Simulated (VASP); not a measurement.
# Bulk modulus of fcc metals: measurement against PBEsol

Computed values from VASP (plane waves, PAW); cells keep the symmetry of their structure type. Static lattice, from a third-order Birch-Murnaghan fit over five volumes at each level.

Here x stands for PBEsol B0 and y for measured B0.

```
solid  PBEsol B0 (GPa)  measured B0 (GPa)  cut-off (eV)  basis of the measured value
-----  ---------------  -----------------  ------------  ---------------------------
Sr                12.2               12.5           520    0 K, zero-point corrected
Al                84.0               80.8           520    0 K, zero-point corrected
Ag               118.4              110.0           520    0 K, zero-point corrected
Cu               165.7              144.3           520    0 K, zero-point corrected
Pd               204.8              195.4           520    0 K, zero-point corrected
Pt               290.2              289.0           520    0 K, zero-point corrected
Rh               295.1              271.0           520    0 K, zero-point corrected
Ir               388.3                  ?           520    0 K, zero-point corrected
```

Question: Using a straight line, estimate the missing y at x = 388.3 from the other rows, showing the fit.

Answer: With u = x - 167, the rows have u = -154.80, -83.00, -48.60, -1.30, 37.80, 123.20, 128.10. Means: u 0.20000, y 157.57. About the means, the sum of products is 63310 and the sum of squares of u is 66232; the slope is their ratio. Least squares gives y = 157.38 + 0.95589·u. Residuals (row less fit): 3.09, 2.76, -0.92, -11.84, 1.89, 13.85, -8.83; standard error 9.29 (degrees of freedom: 5). The slope is 0.956 with a standard error of 0.036. Before the fit, PBEsol less measured has mean 9.63, mean absolute 9.71 and median absolute 8.40 GPa over these 7 rows. At the withheld row, u = 221.30, so y = 157.38 + 0.95589 × 221.30 = 368.92 GPa. The measured value is 365.0 GPa, 3.92 GPa below the prediction (1.1 % of the range of y in the table). The row lies outside the fitted rows, so this is an extrapolation. From the scatter of the fitted rows alone, a prediction at this place has a standard error of 12.74 GPa, so the miss is 0.3 times that.

Plain PBEsol misses this row by 23.3 GPa. The rows are a random draw of 8 from the 8 solids that have both values on this basis (zero-point corrected by the source), of 8 computed in this series. Not drawn: V to Ni and open 4f shells, rows kept for tests, unfit runs, cells that left their space group, values derived or compiled from fits, values whose temperature is given only as extrapolated, encyclopaedia, home-page and unnamed sources, sources from 2025 on. Measured values as quoted by these papers, many of them computational: Sr H. Levämäki et al., Physical Review B (2014), arXiv:1402.3671; Al H. Levämäki et al., Physical Review B (2014), arXiv:1402.3671; Ag H. Levämäki et al., Physical Review B (2014), arXiv:1402.3671; Cu Daniel Mejia-Rodriguez et al., Physical Review B (2018), arXiv:1807.09216; Pd Vázquez-Parga, Fernández-Martínez, Viñes, J. Chem. Theory Comput. (2023), doi:10.1021/acs.jctc.3c00612, Supporting …; Pt H. Levämäki et al., Physical Review B (2014), arXiv:1402.3671; Rh H. Levämäki et al., Physical Review B (2014), arXiv:1402.3671; Ir H. Levämäki et al., Physical Review B (2014), arXiv:1402.3671.
